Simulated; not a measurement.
# PH− (sextet): correlated methods under varied settings

What do other methods and options give for PH− (sextet) at this geometry, and how long do they take?

Computed with an electronic-structure code, Gaussian basis. Level: the settings change from run to run.

13 further runs of the same task are left out: 8 that didn't finish, 5 set aside as unsound or not needed. Runs told in other sessions of the task aren't counted.

**1. The geometry**

The geometry is a PBE0/def2-TZVPD stationary point (not a proven minimum) of the parent state, kept for this charge and spin.

2 atoms, charge -1, spin multiplicity 6.

Atoms are counted from 1 here; the program's logs count them from 0.

Bond lengths: P1–H2 1.559 Å.

**2. CCSDT(Q)/B on ROHF/6-31G***

in.yaml

```yaml
crystal:
  periodic: [false, false, false]
  atoms:
    - {symbol: P, position_ang: [0.000000, 0.000000, 0.000000]}
    - {symbol: H, position_ang: [0.000000, 0.000000, 1.558600]}
basis:
  gaussian: {orbitals: "6-31G*"}
total_charge: -1
magnetization: {spin_polarized: false, initial_magnetization: 5}
hamiltonian: {pseudopotentials: {relativity: none}}
correlation: {method: ccsdt_q_b, electrons: valence}
scf: {omitted_lower_state_checks: [cluster_reference]}
output: {forces: true}
```

Run with:

```sh
$ dft run in.yaml --threads 1 --pin off --events-out ev --progress --plain --max-ram 2393MiB
```

The program printed:

```text
Functional definition: HF
  name "HF"
  cite "Fock, Z. Phys. 61, 126 (1930) doi:10.1007/BF01340294"
  parent pbe
  exchange = exact_x
  correlation = 0
these checks for a lower state are left out or cut short: cluster_reference
317 factors; integrals over basis functions are off by at most 4.5e-8 eV
mean field evaluation 1: about -9270.0379 eV, gradient 1.2e1 eV
mean field evaluation 2: about -9270.5450 eV, gradient 1.1e1 eV
mean field evaluation 4: about -9271.6737 eV, gradient 6.8e-1 eV
mean field evaluation 8: about -9271.6999 eV, gradient 2.8e-1 eV
mean field evaluation 16: about -9271.7348 eV, gradient 1.5e-5 eV
mean field evaluation 32: about -9271.7254 eV, gradient 3.5e-1 eV
a density is far from that of the atoms, so the factors are made again for it
331 factors; integrals over basis functions are off by at most 3.1e-8 eV
mean field evaluation 64: about -9271.7348 eV, gradient 1.9e-2 eV
mean field evaluation 96: about -9271.7277 eV, gradient 3.6e-1 eV
mean field -9271.73483595 eV, -340.7299706134 hartree, gradient 4.4e-6 eV, S^2 8.750000; 7 other end points of the search recorded, 0 dependent functions left out
5 core orbitals not correlated: weight in the atoms' cores, before any rotation towards them, 1.000 or more for the frozen orbitals, at most 0.000 for the correlated occupied ones
reference -9271.73483595 eV, -340.7299706134 hartree; 6, 1 occupied and 10, 15 virtual orbitals, 331 factors
second order -1.70032257 eV of doubles, -0.04058927 eV of singles
cycle   1  -2.09127683 eV  change   -3.5e-1 eV  update   6.0e-2
cycle   2  -2.28518977 eV  change   -1.9e-1 eV  update   3.7e-2
cycle   3  -2.36085010 eV  change   -7.6e-2 eV  update   2.6e-2
cycle   4  -2.38104828 eV  change   -2.0e-2 eV  update   1.6e-2
cycle   5  -2.38802788 eV  change   -7.0e-3 eV  update   7.9e-3
cycle   6  -2.39569912 eV  change   -7.7e-3 eV  update   2.1e-3
cycle   7  -2.39491056 eV  change    7.9e-4 eV  update   5.4e-4
cycle   8  -2.39474503 eV  change    1.7e-4 eV  update   1.8e-4
cycle   9  -2.39470512 eV  change    4.0e-5 eV  update   6.2e-5
cycle  10  -2.39469377 eV  change    1.1e-5 eV  update   2.1e-5
cycle  11  -2.39468223 eV  change    1.2e-5 eV  update   7.2e-6
cycle  12  -2.39467665 eV  change    5.6e-6 eV  update   2.2e-6
cycle  13  -2.39467715 eV  change   -5.0e-7 eV  update   5.7e-7
cycle  14  -2.39467762 eV  change   -4.8e-7 eV  update   2.5e-7
perturbative correction -0.00314325 eV, -0.0001155123 hartree
the calculation of the forces begins
Total energy: -9274.13265682 eV, -340.8180889052 hartree
Atom 0 at     0.000000     0.000000     0.000000 Å, force     0.000000     0.000000    -4.381153 eV/Å
Atom 1 at     0.000000     0.000000     1.558600 Å, force     0.000000    -0.000000     4.381153 eV/Å
Dipole moment:     0.000000     0.000000     0.010631 e Å
Checks for a lower state left out: cluster_reference
```

It took 4.2 s on 1 thread of Arm Neoverse V1, shared host.

From the report: correlation -2.3978 eV; T1 0.067; largest double amplitude 0.12.

**3. HF (UHF)/def2-SVP**

in.yaml

```yaml
crystal:
  periodic: [false, false, false]
  atoms:
    - {symbol: P, position_ang: [0.000000, 0.000000, 0.000000]}
    - {symbol: H, position_ang: [0.000000, 0.000000, 1.558600]}
basis:
  gaussian: {orbitals: def2-SVP}
total_charge: -1
magnetization: {spin_polarized: true, initial_magnetization: 5}
hamiltonian: {xc: hf}
output: {forces: true, orbitals: {seedname: orbitals}}
```

Launched as before.

The program printed:

```text
Functional definition: HF
  name "HF"
  cite "Fock, Z. Phys. 61, 126 (1930) doi:10.1007/BF01340294"
  parent pbe
  exchange = exact_x
  correlation = 0
211 factors; integrals over basis functions are off by at most 1.8e-3 eV
mean field evaluation 1: about -9268.4081 eV, gradient 6.7e0 eV
mean field evaluation 2: about -9268.4405 eV, gradient 6.6e0 eV
mean field evaluation 4: about -9269.0140 eV, gradient 1.0e0 eV
mean field evaluation 8: about -9269.0428 eV, gradient 2.7e-3 eV
a density is far from that of the atoms, so the factors are made again for it
220 factors; integrals over basis functions are off by at most 1.8e-3 eV
mean field evaluation 16: about -9269.0429 eV, gradient 9.1e-6 eV
mean field -9269.04289281 eV, -340.6310435277 hartree, gradient 9.1e-6 eV, S^2 8.752194; 0 other end points of the search recorded, 0 dependent functions left out
the calculation of the forces begins
reference -9269.04289281 eV, -340.6310435277 hartree; 11, 6 occupied and 12, 17 virtual orbitals, 220 factors
Total energy: -9269.04289281 eV, -340.6310435277 hartree
Atom 0 at     0.000000     0.000000     0.000000 Å, force    -0.000000     0.000000    -4.035013 eV/Å
Atom 1 at     0.000000     0.000000     1.558600 Å, force    -0.000000     0.000000     4.035013 eV/Å
Dipole moment:     0.000000    -0.000000    -0.331307 e Å
```

Wall time 0.12 s (1 thread of Arm Neoverse V1, shared host).

From the report: ⟨S²⟩ of the determinant 8.752 (pure sextet: 8.75).

**4. MRCISD+Q(7,8)/6-31G***

in.yaml

```yaml
crystal:
  periodic: [false, false, false]
  atoms:
    - {symbol: P, position_ang: [0.000000, 0.000000, 0.000000]}
    - {symbol: H, position_ang: [0.000000, 0.000000, 1.558600]}
basis:
  gaussian: {orbitals: "6-31G*"}
total_charge: -1
magnetization: {spin_polarized: false, initial_magnetization: 5}
correlation: {method: fic_mrcisd_q, electrons: valence, active_space: {window: {electrons: 7, orbitals: 8}}}
```

Launched as before.

The program printed:

```text
Functional definition: HF
  name "HF"
  cite "Fock, Z. Phys. 61, 126 (1930) doi:10.1007/BF01340294"
  parent pbe
  exchange = exact_x
  correlation = 0
197 factors; integrals over basis functions are off by at most 1.1e-3 eV
mean field evaluation 1: about -9270.0375 eV, gradient 1.2e1 eV
mean field evaluation 2: about -9270.5442 eV, gradient 1.1e1 eV
mean field evaluation 4: about -9271.6732 eV, gradient 6.8e-1 eV
mean field evaluation 8: about -9271.6994 eV, gradient 2.8e-1 eV
mean field evaluation 16: about -9271.7344 eV, gradient 1.8e-5 eV
mean field evaluation 32: about -9271.7249 eV, gradient 3.4e-1 eV
a density is far from that of the atoms, so the factors are made again for it
221 factors; integrals over basis functions are off by at most 1.9e-4 eV
mean field evaluation 64: about -9271.7003 eV, gradient 2.9e-1 eV
mean field evaluation 96: about -9271.5747 eV, gradient 2.2e0 eV
mean field -9271.73481592 eV, -340.7299698776 hartree, gradient 6.0e-6 eV, S^2 8.750000; 7 other end points of the search recorded, 0 dependent functions left out
reference -9271.73481592 eV, -340.7299698776 hartree; 11, 6 occupied and 10, 15 virtual orbitals, 221 factors
state -9272.40079612 eV, -340.7544441982 hartree
contracted CI cycle   1: correlation 0.00000000 eV, 0.0000000000 hartree, residual 8.78e0 eV
contracted CI cycle   2: correlation -1.58052396 eV, -0.0580831842 hartree, residual 1.66e0 eV
contracted CI cycle   3: correlation -1.63728894 eV, -0.0601692586 hartree, residual 3.49e-1 eV
contracted CI cycle   4: correlation -1.63959886 eV, -0.0602541466 hartree, residual 8.18e-2 eV
contracted CI cycle   5: correlation -1.63972491 eV, -0.0602587790 hartree, residual 2.24e-2 eV
contracted CI cycle   6: correlation -1.63973486 eV, -0.0602591446 hartree, residual 5.75e-3 eV
contracted CI cycle   7: correlation -1.63973552 eV, -0.0602591689 hartree, residual 1.45e-3 eV
contracted CI cycle   8: correlation -1.63973556 eV, -0.0602591704 hartree, residual 3.65e-4 eV
state -9272.40079612 eV, -340.7544441982 hartree; corrected -9274.10840653 eV, -340.8171977235 hartree
Total energy: -9274.10840653 eV, -340.8171977235 hartree
```

It took 1.3 s on 1 thread of Arm Neoverse V1, shared host.

From the report: 74 determinants; active occupations 1.96, 1.01, 1.01, 1.00, 1.00, 0.98, 0.03, 0.01.

**5. CASSCF(5,9)/def2-SVPD**

in.yaml

```yaml
crystal:
  periodic: [false, false, false]
  atoms:
    - {symbol: P, position_ang: [0.000000, 0.000000, 0.000000]}
    - {symbol: H, position_ang: [0.000000, 0.000000, 1.558600]}
basis:
  gaussian: {orbitals: def2-SVPD}
total_charge: -1
magnetization: {spin_polarized: false, initial_magnetization: 5}
correlation: {active_space: {window: {electrons: 5, orbitals: 9}}}
accuracy: high
```

The command is unchanged.

The program printed:

```text
Functional definition: HF
  name "HF"
  cite "Fock, Z. Phys. 61, 126 (1930) doi:10.1007/BF01340294"
  parent pbe
  exchange = exact_x
  correlation = 0
493 factors; integrals over basis functions are off by at most 3.6e-9 eV
mean field evaluation 1: about -9271.5092 eV, gradient 1.9e1 eV
mean field evaluation 2: about -9271.8837 eV, gradient 1.8e1 eV
mean field evaluation 4: about -9275.2479 eV, gradient 1.1e0 eV
mean field evaluation 8: about -9275.3032 eV, gradient 9.2e-2 eV
mean field evaluation 16: about -9275.3035 eV, gradient 2.1e-8 eV
mean field -9275.30354519 eV, -340.8611182591 hartree, gradient 2.6e-8 eV, S^2 8.750000; 0 other end points of the search recorded, 0 dependent functions left out
reference -9275.30354519 eV, -340.8611182591 hartree; 11, 6 occupied and 21, 26 virtual orbitals, 493 factors
state -9275.60574771 eV, -340.8722239969 hartree
Total energy: -9275.60574771 eV, -340.8722239969 hartree
```

Wall time 2.4 s (1 thread of Arm Neoverse V1, shared host).

From the report: 126 determinants; active occupations 1.00, 1.00, 1.00, 0.99, 0.99, 0.01, 0.01, 0.00, 0.00.

**6. CCSDT on ROHF/cc-pVTZ-DK**

in.yaml

```yaml
crystal:
  periodic: [false, false, false]
  atoms:
    - {symbol: P, position_ang: [0.000000, 0.000000, 0.000000]}
    - {symbol: H, position_ang: [0.000000, 0.000000, 1.558600]}
basis:
  gaussian: {orbitals: cc-pVTZ-DK}
total_charge: -1
magnetization: {spin_polarized: false, initial_magnetization: 5}
correlation: {method: ccsdt, electrons: valence}
```

The command is unchanged.

The program printed:

```text
Functional definition: HF
  name "HF"
  cite "Fock, Z. Phys. 61, 126 (1930) doi:10.1007/BF01340294"
  parent pbe
  exchange = exact_x
  correlation = 0
506 factors; integrals over basis functions are off by at most 2.2e-7 eV
mean field evaluation 1: about -9294.6389 eV, gradient 1.8e1 eV
mean field evaluation 2: about -9294.7322 eV, gradient 1.8e1 eV
mean field evaluation 4: about -9297.4211 eV, gradient 1.2e0 eV
mean field evaluation 8: about -9297.4473 eV, gradient 4.0e-3 eV
mean field evaluation 16: about -9297.3772 eV, gradient 1.2e0 eV
mean field evaluation 32: about -9295.7218 eV, gradient 4.9e0 eV
mean field evaluation 64: about -9294.4091 eV, gradient 7.5e-3 eV
mean field -9297.44735653 eV, -341.6748883165 hartree, gradient 2.8e-6 eV, S^2 8.750000; 2 other end points of the search recorded, 0 dependent functions left out
determinant -9297.44735653 eV, -341.6748883165 hartree, with singles and doubles -9300.62364505 eV, -341.7916147665 hartree
determinant -9294.83005439 eV, -341.5787042366 hartree, with singles and doubles -9298.10135835 eV, -341.6989224398 hartree
determinant -9294.40905923 eV, -341.5632329501 hartree, with singles and doubles -9297.49942315 eV, -341.6768017294 hartree
5 core orbitals not correlated: weight in the atoms' cores, before any rotation towards them, 1.000 or more for the frozen orbitals, at most 0.000 for the correlated occupied ones
reference -9297.44735653 eV, -341.6748883165 hartree; 6, 1 occupied and 37, 42 virtual orbitals, 506 factors
second order -2.62587950 eV of doubles, -0.02197240 eV of singles
cycle   1  -3.04145044 eV  change   -3.9e-1 eV  update   6.0e-2
cycle   2  -3.31808226 eV  change   -2.8e-1 eV  update   2.6e-2
cycle   3  -3.33051823 eV  change   -1.2e-2 eV  update   1.2e-2
cycle   4  -3.32277701 eV  change    7.7e-3 eV  update   7.6e-3
cycle   5  -3.32680045 eV  change   -4.0e-3 eV  update   3.8e-3
cycle   6  -3.32489889 eV  change    1.9e-3 eV  update   1.8e-3
cycle   7  -3.32600943 eV  change   -1.1e-3 eV  update   5.5e-4
cycle   8  -3.32614580 eV  change   -1.4e-4 eV  update   1.5e-4
cycle   9  -3.32595992 eV  change    1.9e-4 eV  update   5.7e-5
cycle  10  -3.32601923 eV  change   -5.9e-5 eV  update   2.1e-5
cycle  11  -3.32602636 eV  change   -7.1e-6 eV  update   9.0e-6
cycle  12  -3.32602313 eV  change    3.2e-6 eV  update   2.8e-6
cycle  13  -3.32601883 eV  change    4.3e-6 eV  update   1.3e-6
cycle  14  -3.32601824 eV  change    5.9e-7 eV  update   4.0e-7
Total energy: -9300.77337477 eV, -341.7971172322 hartree
Relativity: scalar
```

It took 4.6 s on 1 thread of Arm Neoverse V1, shared host.

From the report: correlation -3.3260 eV; T1 0.025; largest double amplitude 0.06.

**7. MP2 on UHF/aug-cc-pVDZ**

in.yaml

```yaml
crystal:
  periodic: [false, false, false]
  atoms:
    - {symbol: P, position_ang: [0.000000, 0.000000, 0.000000]}
    - {symbol: H, position_ang: [0.000000, 0.000000, 1.558600]}
basis:
  gaussian: {orbitals: aug-cc-pVDZ}
total_charge: -1
magnetization: {spin_polarized: true, initial_magnetization: 5}
correlation: {method: mp2, electrons: outside_noble_gas}
scf: {lower_state_search: light}
output: {forces: true}
```

Launched as before.

The program printed:

```text
Functional definition: HF
  name "HF"
  cite "Fock, Z. Phys. 61, 126 (1930) doi:10.1007/BF01340294"
  parent pbe
  exchange = exact_x
  correlation = 0
365 factors; integrals over basis functions are off by at most 1.1e-3 eV
mean field evaluation 1: about -9277.2808 eV, gradient 1.4e1 eV
mean field evaluation 2: about -9277.2772 eV, gradient 1.4e1 eV
mean field evaluation 4: about -9279.9005 eV, gradient 1.8e0 eV
mean field evaluation 8: about -9280.0642 eV, gradient 2.8e-1 eV
mean field evaluation 16: about -9280.0800 eV, gradient 2.1e-6 eV
mean field evaluation 32: about -9280.0782 eV, gradient 2.7e-1 eV
mean field evaluation 64: about -9280.0789 eV, gradient 9.9e-2 eV
a density is far from that of the atoms, so the factors are made again for it
372 factors; integrals over basis functions are off by at most 1.1e-3 eV
mean field evaluation 96: about -9280.0800 eV, gradient 1.2e-3 eV
mean field evaluation 128: about -9280.0763 eV, gradient 4.2e-1 eV
mean field evaluation 160: about -9280.0800 eV, gradient 1.5e-5 eV
mean field -9280.08001835 eV, -341.0366504102 hartree, gradient 2.9e-6 eV, S^2 8.754832; 10 other end points of the search recorded, 0 dependent functions left out
5 core orbitals not correlated: weight in the atoms' cores, before any rotation towards them, 1.000 or more for the frozen orbitals, at most 0.000 for the correlated occupied ones
reference -9280.08001835 eV, -341.0366504102 hartree; 6, 1 occupied and 25, 30 virtual orbitals, 372 factors
second order -2.03677492 eV of doubles, -0.00000000 eV of singles
the calculation of the forces begins
Total energy: -9282.11679327 eV, -341.1115005081 hartree
Atom 0 at     0.000000     0.000000     0.000000 Å, force     0.000000     0.000000    -5.224807 eV/Å
Atom 1 at     0.000000     0.000000     1.558600 Å, force    -0.000000    -0.000000     5.224807 eV/Å
Dipole moment:     0.000000     0.000000    -1.599316 e Å
```

It took 0.9 s on 1 thread of Arm Neoverse V1, shared host.

From the report: ⟨S²⟩ of the determinant 8.755 (pure sextet: 8.75).

**8. The runs in one table**

Where basis and cores are those of an earlier FCI/aug-cc-pVDZ run (-9282.7815 eV), and the records show the same count of frozen orbitals and kind of state, the miss against it is given; a blank cell means that this couldn't be shown.

| level | correlated | functions | energy (eV) | from FCI (meV) | time |
| --- | --- | --- | --- | --- | --- |
| CCSDT(Q)/B on ROHF/6-31G* | valence | 21 | -9274.1327 |  | 4.2 s |
| HF (UHF)/def2-SVP |  | 23 | -9269.0429 |  | 0.12 s |
| MRCISD+Q(7,8)/6-31G* | valence | 21 | -9274.1084 |  | 1.3 s |
| CASSCF(5,9)/def2-SVPD |  | 32 | -9275.6057 |  | 2.4 s |
| CCSDT on ROHF/cc-pVTZ-DK | valence | 48 | -9300.7734 |  | 4.6 s |
| MP2 on UHF/aug-cc-pVDZ | outside noble gas | 36 | -9282.1168 | 664.7 | 0.9 s |

**9. Summary of results**

```
quantity                            value
    runs                                6
quickest        HF (UHF)/def2-SVP, 0.12 s
 slowest  CCSDT on ROHF/cc-pVTZ-DK, 4.6 s
```

Total energies in different bases, with other cores or another treatment of relativity can't be set against each other. CCSDT on ROHF/cc-pVTZ-DK took 39 times as long as HF (UHF)/def2-SVP; the jobs differ in more than the method.

The anion's highest level is positive in at least one run, so there the basis alone may hold the extra electron.
